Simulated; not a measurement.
Values for one crystal, relaxed and computed with PBEsol in a plane-wave PAW code; other levels are named.

| Item | Value |
|---|---|
| Volume per atom | 12.90 Å³ |
| Electronic character | metallic (no gap) |
| Hill bulk and shear moduli | 145 and 48.5 GPa |
| Debye temperature from the elastic constants | 346 K |
| Zone-centre stability | no imaginary mode at Γ |
| Mechanical stability | stable (all eigenvalues of C positive) |
| Young's modulus | 131 GPa |

**Question.** Which of these materials gives this?
A) VSb2, I4/mcm (Sb on 8h, V on 4a)
B) LuH2, fluorite
C) Mn3RhN, anti-perovskite
D) CdO, rock salt

**Answer.** D, CdO, rock salt

Space group Fm-3m (rock salt). Symmetry was held in the PBEsol relaxation. The measured gap is 0.84 eV (lower of two indirect gaps; 0 K or low temperature; 100 K; as given in E. Menéndez-Proupin, G. Gutiérrez, E. Palmero et al., Physical Review B (2004), arXiv:cond-mat/0405700), which this level misses. As this level gives no gap, shear constants depend on the k-mesh and smearing (Fermi–Dirac, 0.1 eV here). Scalar-relativistic: spin–orbit coupling is off unless named, which matters more the heavier the elements.

Potentials: the later of the program's two PAW sets.
